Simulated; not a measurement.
# MgH2 (triplet): PBE, r2SCAN, PBE0, B3LYP, wB97M-V, B2PLYP over vertical spin and charge gaps, cc-pVQZ

How well do these functionals follow the top wave-function level for MgH2 (triplet) over vertical spin and charge gaps?

The runs use an electronic-structure code, Gaussian basis; cc-pVQZ, all electrons in the functionals, frozen cores in the correlation of double hybrids and RPA.

Plan: PBE, r2SCAN, PBE0, B3LYP, wB97M-V, B2PLYP, at charge 0, triplet; charge 0, singlet; charge 0, quintet; charge 1, doublet; charge 1, quartet.

15 further runs of the same task are left out: 9 for a known fault of the program, 6 set aside as unsound or not needed.

## Step 1: The geometry

The geometry is a PBE0/def2-TZVP stationary point (not a proven minimum).

3 atoms, charge 0, spin multiplicity 3.

Atoms are counted from 1 here; the program's logs count them from 0.

Bond lengths: Mg1–H2 1.997 Å, Mg1–H3 1.997 Å, H2–H3 0.821 Å. Angles: H2–Mg1–H3 23.7°, Mg1–H2–H3 78.1°, Mg1–H3–H2 78.1°.

No dispersion term is added; wB97M-V holds VV10 nonlocal correlation. B3LYP takes the VWN-RPA correlation.

The geometry shown and the zero of energy belong to the point charge 0, triplet. The yardstick, FCI, and other wave-function levels (R restricted, U unrestricted, valence and pair active spaces) come from earlier runs.

## Step 2: PBE, charge 0, triplet

in.yaml

```yaml
crystal:
  periodic: [false, false, false]
  atoms:
    - {symbol: Mg, position_ang: [0.000000, 0.000000, -0.149686]}
    - {symbol: H, position_ang: [0.000000, 0.410416, 1.804730]}
    - {symbol: H, position_ang: [0.000000, -0.410416, 1.804730]}
basis:
  gaussian: {orbitals: cc-pVQZ}
magnetization: {spin_polarized: true, initial_magnetization: 2}
hamiltonian: {xc: {name: PBE}}
output: {orbitals: {seedname: orbitals}}
```

Run with:

```
dft run in.yaml --threads 2 --pin off --events-out ev --progress --plain --max-ram 24576MiB --backend cuda --devices 0, --max-vram 18GiB
```

What it wrote, cut to the lines that bear on the results:

```text
Functional definition: PBE
  name "PBE"
  cite "Perdew, Burke & Ernzerhof, Phys. Rev. Lett. 77, 3865 (1996) doi:10.1103/PhysRevLett.77.3865"
  parent pbe
[...]
434 factors; their error is unknown
[...]
mean field -5470.46967150 eV, -201.0360524102 hartree, gradient 6.5e-6 eV, S^2 2.000430; 4 other end points of the search recorded, 0 dependent functions left out
reference -5470.46972450 eV, -201.0360543577 hartree; 8, 6 occupied and 111, 113 virtual orbitals, 434 factors
Total energy: -5470.46972450 eV, -201.0360543577 hartree
```

It took 6.5 s on 1 × H100 (card shared with other runs) with 2 threads of AMD EPYC 7R13, shared host; peak host memory 0.77 GiB.

From the report: ⟨S²⟩ of the determinant 2.000 (pure triplet: 2.00).

## Step 3: PBE, charge 0, singlet

Edit in.yaml of step 2 so:

```diff
@@ -8,3 +8,3 @@
   gaussian: {orbitals: cc-pVQZ}
-magnetization: {spin_polarized: true, initial_magnetization: 2}
+magnetization: {spin_polarized: true, initial_magnetization: 0}
 hamiltonian: {xc: {name: PBE}}
```

The command is unchanged.

What it wrote, cut to the lines that bear on the results:

```text
Functional definition: PBE
  name "PBE"
  cite "Perdew, Burke & Ernzerhof, Phys. Rev. Lett. 77, 3865 (1996) doi:10.1103/PhysRevLett.77.3865"
  parent pbe
[...]
434 factors; their error is unknown
[...]
mean field -5471.60447663 eV, -201.0777557295 hartree, gradient 4.2e-6 eV, S^2 0.000000; 5 other end points of the search recorded, 0 dependent functions left out
reference -5471.60451237 eV, -201.0777570430 hartree; 7, 7 occupied and 112, 112 virtual orbitals, 434 factors
Total energy: -5471.60451237 eV, -201.0777570430 hartree
```

Run time: 11 s. Hardware: 1 × H100 (card shared with other runs) with 2 threads of AMD EPYC 7R13, shared host; peak host memory 0.78 GiB.

From the report: ⟨S²⟩ of the determinant 0.000 (pure singlet: 0.00).

From charge 0, triplet: -1.135 eV.

## Step 4: PBE, charge 0, quintet

Edit in.yaml of step 3 so:

```diff
@@ -8,3 +8,3 @@
   gaussian: {orbitals: cc-pVQZ}
-magnetization: {spin_polarized: true, initial_magnetization: 0}
+magnetization: {spin_polarized: true, initial_magnetization: 4}
 hamiltonian: {xc: {name: PBE}}
```

Launched as before.

What it wrote, cut to the lines that bear on the results:

```text
Functional definition: PBE
  name "PBE"
  cite "Perdew, Burke & Ernzerhof, Phys. Rev. Lett. 77, 3865 (1996) doi:10.1103/PhysRevLett.77.3865"
  parent pbe
[...]
434 factors; their error is unknown
[...]
mean field -5460.67425402 eV, -200.6760774574 hartree, gradient 7.8e-6 eV, S^2 6.000017; 0 other end points of the search recorded, 0 dependent functions left out
reference -5460.67430668 eV, -200.6760793924 hartree; 9, 5 occupied and 110, 114 virtual orbitals, 434 factors
Total energy: -5460.67430668 eV, -200.6760793924 hartree
```

Run time: 13 s. Hardware: 1 × H100 (card shared with other runs) with 2 threads of AMD EPYC 7R13, shared host; peak host memory 0.75 GiB.

From the report: ⟨S²⟩ of the determinant 6.000 (pure quintet: 6.00).

From charge 0, triplet: +9.795 eV.

## Step 5: PBE, charge 1, doublet

Edit in.yaml of step 4 so:

```diff
@@ -8,3 +8,4 @@
   gaussian: {orbitals: cc-pVQZ}
-magnetization: {spin_polarized: true, initial_magnetization: 4}
+total_charge: 1
+magnetization: {spin_polarized: true, initial_magnetization: 1}
 hamiltonian: {xc: {name: PBE}}
```

Same command.

What it wrote, cut to the lines that bear on the results:

```text
Functional definition: PBE
  name "PBE"
  cite "Perdew, Burke & Ernzerhof, Phys. Rev. Lett. 77, 3865 (1996) doi:10.1103/PhysRevLett.77.3865"
  parent pbe
[...]
434 factors; their error is unknown
[...]
mean field -5464.93320993 eV, -200.8325912002 hartree, gradient 1.9e-5 eV, S^2 0.750088; 2 other end points of the search recorded, 0 dependent functions left out
reference -5464.93325370 eV, -200.8325928087 hartree; 7, 6 occupied and 112, 113 virtual orbitals, 434 factors
Total energy: -5464.93325370 eV, -200.8325928087 hartree
```

Run time: 15 s. Hardware: 1 × H100 (card shared with other runs) with 2 threads of AMD EPYC 7R13, shared host; peak host memory 0.77 GiB.

From the report: ⟨S²⟩ of the determinant 0.750 (pure doublet: 0.75).

From charge 0, triplet: +5.536 eV.

## Step 6: PBE, charge 1, quartet

Edit in.yaml of step 5 so:

```diff
@@ -9,3 +9,3 @@
 total_charge: 1
-magnetization: {spin_polarized: true, initial_magnetization: 1}
+magnetization: {spin_polarized: true, initial_magnetization: 3}
 hamiltonian: {xc: {name: PBE}}
```

Same command.

What it wrote, cut to the lines that bear on the results:

```text
Functional definition: PBE
  name "PBE"
  cite "Perdew, Burke & Ernzerhof, Phys. Rev. Lett. 77, 3865 (1996) doi:10.1103/PhysRevLett.77.3865"
  parent pbe
[...]
434 factors; their error is unknown
[...]
mean field -5455.36101265 eV, -200.4808194385 hartree, gradient 1.2e-5 eV, S^2 3.750029; 0 other end points of the search recorded, 0 dependent functions left out
reference -5455.36106357 eV, -200.4808213096 hartree; 8, 5 occupied and 111, 114 virtual orbitals, 434 factors
Total energy: -5455.36106357 eV, -200.4808213096 hartree
```

It took 14 s on 1 × H100 (card shared with other runs) with 2 threads of AMD EPYC 7R13, shared host; peak host memory 0.76 GiB.

From the report: ⟨S²⟩ of the determinant 3.750 (pure quartet: 3.75).

From charge 0, triplet: +15.109 eV.

## Step 7: r2SCAN, charge 0, triplet

Edit in.yaml of step 6 so:

```diff
@@ -8,5 +8,3 @@
   gaussian: {orbitals: cc-pVQZ}
-total_charge: 1
-magnetization: {spin_polarized: true, initial_magnetization: 3}
-hamiltonian: {xc: {name: PBE}}
-output: {orbitals: {seedname: orbitals}}
+magnetization: {spin_polarized: true, initial_magnetization: 2}
+hamiltonian: {xc: {name: r2SCAN}}
```

Same command.

What it wrote, cut to the lines that bear on the results:

```text
Functional definition: r2SCAN
  name "r2SCAN"
  cite "Furness, Kaplan, Ning, Perdew & Sun, J. Phys. Chem. Lett. 11, 8208 (2020) doi:10.1021/acs.jpclett.0c02405"
  cite "Furness, Kaplan, Ning, Perdew & Sun, J. Phys. Chem. Lett. 11, 9248 (2020) doi:10.1021/acs.jpclett.0c03077"
  parent r2scan
[...]
434 factors; their error is unknown
[...]
mean field -5473.33416334 eV, -201.1413205438 hartree, gradient 1.5e-5 eV, S^2 2.001066; 4 other end points of the search recorded, 0 dependent functions left out
reference -5473.33419236 eV, -201.1413216100 hartree; 8, 6 occupied and 111, 113 virtual orbitals, 434 factors
Total energy: -5473.33419236 eV, -201.1413216100 hartree
```

It took 13 s on 1 × H100 (card shared with other runs) with 2 threads of AMD EPYC 7R13, shared host; peak host memory 0.79 GiB.

From the report: ⟨S²⟩ of the determinant 2.001 (pure triplet: 2.00).

## Step 8: r2SCAN, charge 0, singlet

Edit in.yaml of step 7 so:

```diff
@@ -8,3 +8,3 @@
   gaussian: {orbitals: cc-pVQZ}
-magnetization: {spin_polarized: true, initial_magnetization: 2}
+magnetization: {spin_polarized: true, initial_magnetization: 0}
 hamiltonian: {xc: {name: r2SCAN}}
```

Launched as before.

What it wrote, cut to the lines that bear on the results:

```text
Functional definition: r2SCAN
  name "r2SCAN"
  cite "Furness, Kaplan, Ning, Perdew & Sun, J. Phys. Chem. Lett. 11, 8208 (2020) doi:10.1021/acs.jpclett.0c02405"
  cite "Furness, Kaplan, Ning, Perdew & Sun, J. Phys. Chem. Lett. 11, 9248 (2020) doi:10.1021/acs.jpclett.0c03077"
  parent r2scan
[...]
434 factors; their error is unknown
[...]
mean field -5474.15964926 eV, -201.1716565916 hartree, gradient 1.1e-5 eV, S^2 0.166556; 7 other end points of the search recorded, 0 dependent functions left out
reference -5474.15968049 eV, -201.1716577394 hartree; 7, 7 occupied and 112, 112 virtual orbitals, 434 factors
Total energy: -5474.15968049 eV, -201.1716577394 hartree
```

Wall time 8 s (1 × H100 (card shared with other runs) with 2 threads of AMD EPYC 7R13, shared host); peak host memory 0.8 GiB.

From the report: ⟨S²⟩ of the determinant 0.167 (pure singlet: 0.00).

From charge 0, triplet: -0.825 eV.

## Step 9: r2SCAN, charge 0, quintet

Edit in.yaml of step 8 so:

```diff
@@ -8,3 +8,3 @@
   gaussian: {orbitals: cc-pVQZ}
-magnetization: {spin_polarized: true, initial_magnetization: 0}
+magnetization: {spin_polarized: true, initial_magnetization: 4}
 hamiltonian: {xc: {name: r2SCAN}}
```

Launched as before.

What it wrote, cut to the lines that bear on the results:

```text
Functional definition: r2SCAN
  name "r2SCAN"
  cite "Furness, Kaplan, Ning, Perdew & Sun, J. Phys. Chem. Lett. 11, 8208 (2020) doi:10.1021/acs.jpclett.0c02405"
  cite "Furness, Kaplan, Ning, Perdew & Sun, J. Phys. Chem. Lett. 11, 9248 (2020) doi:10.1021/acs.jpclett.0c03077"
  parent r2scan
[...]
434 factors; their error is unknown
[...]
mean field -5463.50192915 eV, -200.7799926015 hartree, gradient 1.1e-5 eV, S^2 6.000059; 0 other end points of the search recorded, 0 dependent functions left out
reference -5463.50195849 eV, -200.7799936798 hartree; 9, 5 occupied and 110, 114 virtual orbitals, 434 factors
Total energy: -5463.50195849 eV, -200.7799936798 hartree
```

It took 9 s on 1 × H100 (card shared with other runs) with 2 threads of AMD EPYC 7R13, shared host; peak host memory 0.78 GiB.

From the report: ⟨S²⟩ of the determinant 6.000 (pure quintet: 6.00).

From charge 0, triplet: +9.832 eV.

## Step 10: r2SCAN, charge 1, doublet

Edit in.yaml of step 9 so:

```diff
@@ -8,3 +8,4 @@
   gaussian: {orbitals: cc-pVQZ}
-magnetization: {spin_polarized: true, initial_magnetization: 4}
+total_charge: 1
+magnetization: {spin_polarized: true, initial_magnetization: 1}
 hamiltonian: {xc: {name: r2SCAN}}
```

Launched as before.

What it wrote, cut to the lines that bear on the results:

```text
Functional definition: r2SCAN
  name "r2SCAN"
  cite "Furness, Kaplan, Ning, Perdew & Sun, J. Phys. Chem. Lett. 11, 8208 (2020) doi:10.1021/acs.jpclett.0c02405"
  cite "Furness, Kaplan, Ning, Perdew & Sun, J. Phys. Chem. Lett. 11, 9248 (2020) doi:10.1021/acs.jpclett.0c03077"
  parent r2scan
[...]
434 factors; their error is unknown
[...]
mean field -5467.73772577 eV, -200.9356552563 hartree, gradient 1.5e-5 eV, S^2 0.750299; 2 other end points of the search recorded, 0 dependent functions left out
reference -5467.73774201 eV, -200.9356558532 hartree; 7, 6 occupied and 112, 113 virtual orbitals, 434 factors
Total energy: -5467.73774201 eV, -200.9356558532 hartree
```

Run time: 13 s. Hardware: 1 × H100 (card shared with other runs) with 2 threads of AMD EPYC 7R13, shared host; peak host memory 0.79 GiB.

From the report: ⟨S²⟩ of the determinant 0.750 (pure doublet: 0.75).

From charge 0, triplet: +5.596 eV.

## Step 11: r2SCAN, charge 1, quartet

Edit in.yaml of step 10 so:

```diff
@@ -9,3 +9,3 @@
 total_charge: 1
-magnetization: {spin_polarized: true, initial_magnetization: 1}
+magnetization: {spin_polarized: true, initial_magnetization: 3}
 hamiltonian: {xc: {name: r2SCAN}}
```

The command is unchanged.

What it wrote, cut to the lines that bear on the results:

```text
Functional definition: r2SCAN
  name "r2SCAN"
  cite "Furness, Kaplan, Ning, Perdew & Sun, J. Phys. Chem. Lett. 11, 8208 (2020) doi:10.1021/acs.jpclett.0c02405"
  cite "Furness, Kaplan, Ning, Perdew & Sun, J. Phys. Chem. Lett. 11, 9248 (2020) doi:10.1021/acs.jpclett.0c03077"
  parent r2scan
[...]
434 factors; their error is unknown
[...]
mean field -5458.17327461 eV, -200.5841681591 hartree, gradient 1.3e-5 eV, S^2 3.750082; 0 other end points of the search recorded, 0 dependent functions left out
reference -5458.17329126 eV, -200.5841687711 hartree; 8, 5 occupied and 111, 114 virtual orbitals, 434 factors
Total energy: -5458.17329126 eV, -200.5841687711 hartree
```

Run time: 12 s. Hardware: 1 × H100 (card shared with other runs) with 2 threads of AMD EPYC 7R13, shared host; peak host memory 0.78 GiB.

From the report: ⟨S²⟩ of the determinant 3.750 (pure quartet: 3.75).

From charge 0, triplet: +15.161 eV.

## Step 12: PBE0, charge 0, triplet

Edit in.yaml of step 11 so:

```diff
@@ -8,4 +8,4 @@
   gaussian: {orbitals: cc-pVQZ}
-total_charge: 1
-magnetization: {spin_polarized: true, initial_magnetization: 3}
-hamiltonian: {xc: {name: r2SCAN}}
+magnetization: {spin_polarized: true, initial_magnetization: 2}
+hamiltonian: {xc: {name: PBE0}}
+output: {orbitals: {seedname: orbitals}}
```

The command is unchanged.

What it wrote, cut to the lines that bear on the results:

```text
Functional definition: PBE0
  name "PBE0"
  cite "Adamo & Barone, J. Chem. Phys. 110, 6158 (1999) doi:10.1063/1.478522"
  cite "Perdew, Burke & Ernzerhof, Phys. Rev. Lett. 77, 3865 (1996) doi:10.1103/PhysRevLett.77.3865"
  parent pbe
[...]
446 factors; their error is unknown
[...]
mean field -5471.04627954 eV, -201.0572423646 hartree, gradient 2.4e-5 eV, S^2 2.000496; 1 other end points of the search recorded, 0 dependent functions left out
reference -5471.04631950 eV, -201.0572438331 hartree; 8, 6 occupied and 111, 113 virtual orbitals, 446 factors
Total energy: -5471.04631950 eV, -201.0572438331 hartree
```

Wall time 7.5 s (1 × H100 (card shared with other runs) with 2 threads of AMD EPYC 7R13, shared host); peak host memory 0.78 GiB.

From the report: ⟨S²⟩ of the determinant 2.000 (pure triplet: 2.00).

## Step 13: PBE0, charge 0, singlet

Edit in.yaml of step 12 so:

```diff
@@ -8,3 +8,3 @@
   gaussian: {orbitals: cc-pVQZ}
-magnetization: {spin_polarized: true, initial_magnetization: 2}
+magnetization: {spin_polarized: true, initial_magnetization: 0}
 hamiltonian: {xc: {name: PBE0}}
```

The command is unchanged.

What it wrote, cut to the lines that bear on the results:

```text
Functional definition: PBE0
  name "PBE0"
  cite "Adamo & Barone, J. Chem. Phys. 110, 6158 (1999) doi:10.1063/1.478522"
  cite "Perdew, Burke & Ernzerhof, Phys. Rev. Lett. 77, 3865 (1996) doi:10.1103/PhysRevLett.77.3865"
  parent pbe
[...]
446 factors; their error is unknown
[...]
mean field -5472.12272521 eV, -201.0968010134 hartree, gradient 2.6e-6 eV, S^2 0.000000; 2 other end points of the search recorded, 0 dependent functions left out
reference -5472.12275199 eV, -201.0968019975 hartree; 7, 7 occupied and 112, 112 virtual orbitals, 446 factors
Total energy: -5472.12275199 eV, -201.0968019975 hartree
```

It took 7.5 s on 1 × H100 (card shared with other runs) with 2 threads of AMD EPYC 7R13, shared host; peak host memory 0.79 GiB.

From the report: ⟨S²⟩ of the determinant 0.000 (pure singlet: 0.00).

From charge 0, triplet: -1.076 eV.

## Step 14: PBE0, charge 0, quintet

Edit in.yaml of step 13 so:

```diff
@@ -8,3 +8,3 @@
   gaussian: {orbitals: cc-pVQZ}
-magnetization: {spin_polarized: true, initial_magnetization: 0}
+magnetization: {spin_polarized: true, initial_magnetization: 4}
 hamiltonian: {xc: {name: PBE0}}
```

Launched as before.

What it wrote, cut to the lines that bear on the results:

```text
Functional definition: PBE0
  name "PBE0"
  cite "Adamo & Barone, J. Chem. Phys. 110, 6158 (1999) doi:10.1063/1.478522"
  cite "Perdew, Burke & Ernzerhof, Phys. Rev. Lett. 77, 3865 (1996) doi:10.1103/PhysRevLett.77.3865"
  parent pbe
[...]
446 factors; their error is unknown
[...]
mean field -5461.22712046 eV, -200.6963949243 hartree, gradient 1.1e-5 eV, S^2 6.000012; 1 other end points of the search recorded, 0 dependent functions left out
reference -5461.22716029 eV, -200.6963963880 hartree; 9, 5 occupied and 110, 114 virtual orbitals, 446 factors
Total energy: -5461.22716029 eV, -200.6963963880 hartree
```

Run time: 8.5 s. Hardware: 1 × H100 (card shared with other runs) with 2 threads of AMD EPYC 7R13, shared host; peak host memory 0.78 GiB.

From the report: ⟨S²⟩ of the determinant 6.000 (pure quintet: 6.00).

From charge 0, triplet: +9.819 eV.

## Step 15: PBE0, charge 1, doublet

Edit in.yaml of step 14 so:

```diff
@@ -8,3 +8,4 @@
   gaussian: {orbitals: cc-pVQZ}
-magnetization: {spin_polarized: true, initial_magnetization: 4}
+total_charge: 1
+magnetization: {spin_polarized: true, initial_magnetization: 1}
 hamiltonian: {xc: {name: PBE0}}
```

The command is unchanged.

What it wrote, cut to the lines that bear on the results:

```text
Functional definition: PBE0
  name "PBE0"
  cite "Adamo & Barone, J. Chem. Phys. 110, 6158 (1999) doi:10.1063/1.478522"
  cite "Perdew, Burke & Ernzerhof, Phys. Rev. Lett. 77, 3865 (1996) doi:10.1103/PhysRevLett.77.3865"
  parent pbe
[...]
446 factors; their error is unknown
[...]
mean field -5465.52742640 eV, -200.8544282526 hartree, gradient 6.8e-5 eV, S^2 0.750133; 0 other end points of the search recorded, 0 dependent functions left out
reference -5465.52745848 eV, -200.8544294317 hartree; 7, 6 occupied and 112, 113 virtual orbitals, 446 factors
Total energy: -5465.52745848 eV, -200.8544294317 hartree
```

Wall time 11 s (1 × H100 (card shared with other runs) with 2 threads of AMD EPYC 7R13, shared host); peak host memory 0.78 GiB.

From the report: ⟨S²⟩ of the determinant 0.750 (pure doublet: 0.75).

From charge 0, triplet: +5.519 eV.

## Step 16: PBE0, charge 1, quartet

Edit in.yaml of step 15 so:

```diff
@@ -9,3 +9,3 @@
 total_charge: 1
-magnetization: {spin_polarized: true, initial_magnetization: 1}
+magnetization: {spin_polarized: true, initial_magnetization: 3}
 hamiltonian: {xc: {name: PBE0}}
```

Same command.

What it wrote, cut to the lines that bear on the results:

```text
Functional definition: PBE0
  name "PBE0"
  cite "Adamo & Barone, J. Chem. Phys. 110, 6158 (1999) doi:10.1063/1.478522"
  cite "Perdew, Burke & Ernzerhof, Phys. Rev. Lett. 77, 3865 (1996) doi:10.1103/PhysRevLett.77.3865"
  parent pbe
[...]
446 factors; their error is unknown
[...]
mean field -5455.90630467 eV, -200.5008585505 hartree, gradient 2.7e-5 eV, S^2 3.750025; 0 other end points of the search recorded, 0 dependent functions left out
reference -5455.90634177 eV, -200.5008599139 hartree; 8, 5 occupied and 111, 114 virtual orbitals, 446 factors
Total energy: -5455.90634177 eV, -200.5008599139 hartree
```

It took 12 s on 1 × H100 (card shared with other runs) with 2 threads of AMD EPYC 7R13, shared host; peak host memory 0.78 GiB.

From the report: ⟨S²⟩ of the determinant 3.750 (pure quartet: 3.75).

From charge 0, triplet: +15.140 eV.

## Step 17: B3LYP, charge 0, triplet

Edit in.yaml of step 16 so:

```diff
@@ -8,5 +8,3 @@
   gaussian: {orbitals: cc-pVQZ}
-total_charge: 1
-magnetization: {spin_polarized: true, initial_magnetization: 3}
-hamiltonian: {xc: {name: PBE0}}
-output: {orbitals: {seedname: orbitals}}
+magnetization: {spin_polarized: true, initial_magnetization: 2}
+hamiltonian: {xc: {name: B3LYP}}
```

Launched as before.

What it wrote, cut to the lines that bear on the results:

```text
Functional definition: B3LYP
  name "B3LYP"
  cite "Stephens, Devlin, Chabalowski & Frisch, J. Phys. Chem. 98, 11623 (1994) doi:10.1021/j100096a001"
  cite "Becke, Phys. Rev. A 38, 3098 (1988) doi:10.1103/PhysRevA.38.3098"
  cite "Lee, Yang & Parr, Phys. Rev. B 37, 785 (1988) doi:10.1103/PhysRevB.37.785"
  cite "Vosko, Wilk & Nusair, Can. J. Phys. 58, 1200 (1980) doi:10.1139/p80-159"
[...]
434 factors; their error is unknown
[...]
mean field -5474.62791907 eV, -201.1888651896 hartree, gradient 1.8e-5 eV, S^2 2.000387; 4 other end points of the search recorded, 0 dependent functions left out
reference -5474.62813425 eV, -201.1888730974 hartree; 8, 6 occupied and 111, 113 virtual orbitals, 434 factors
Total energy: -5474.62813425 eV, -201.1888730974 hartree
```

Run time: 10 s. Hardware: 1 × H100 (card shared with other runs) with 2 threads of AMD EPYC 7R13, shared host; peak host memory 0.77 GiB.

From the report: ⟨S²⟩ of the determinant 2.000 (pure triplet: 2.00).

## Step 18: B3LYP, charge 0, singlet

Edit in.yaml of step 17 so:

```diff
@@ -8,3 +8,3 @@
   gaussian: {orbitals: cc-pVQZ}
-magnetization: {spin_polarized: true, initial_magnetization: 2}
+magnetization: {spin_polarized: true, initial_magnetization: 0}
 hamiltonian: {xc: {name: B3LYP}}
```

Same command.

What it wrote, cut to the lines that bear on the results:

```text
Functional definition: B3LYP
  name "B3LYP"
  cite "Stephens, Devlin, Chabalowski & Frisch, J. Phys. Chem. 98, 11623 (1994) doi:10.1021/j100096a001"
  cite "Becke, Phys. Rev. A 38, 3098 (1988) doi:10.1103/PhysRevA.38.3098"
  cite "Lee, Yang & Parr, Phys. Rev. B 37, 785 (1988) doi:10.1103/PhysRevB.37.785"
  cite "Vosko, Wilk & Nusair, Can. J. Phys. 58, 1200 (1980) doi:10.1139/p80-159"
[...]
434 factors; their error is unknown
[...]
mean field -5475.92266496 eV, -201.2364462236 hartree, gradient 7.0e-6 eV, S^2 0.000000; 2 other end points of the search recorded, 0 dependent functions left out
reference -5475.92285434 eV, -201.2364531833 hartree; 7, 7 occupied and 112, 112 virtual orbitals, 434 factors
Total energy: -5475.92285434 eV, -201.2364531833 hartree
```

It took 8.5 s on 1 × H100 (card shared with other runs) with 2 threads of AMD EPYC 7R13, shared host; peak host memory 0.77 GiB.

From the report: ⟨S²⟩ of the determinant 0.000 (pure singlet: 0.00).

From charge 0, triplet: -1.295 eV.

(Continued in part 2 of 2.)
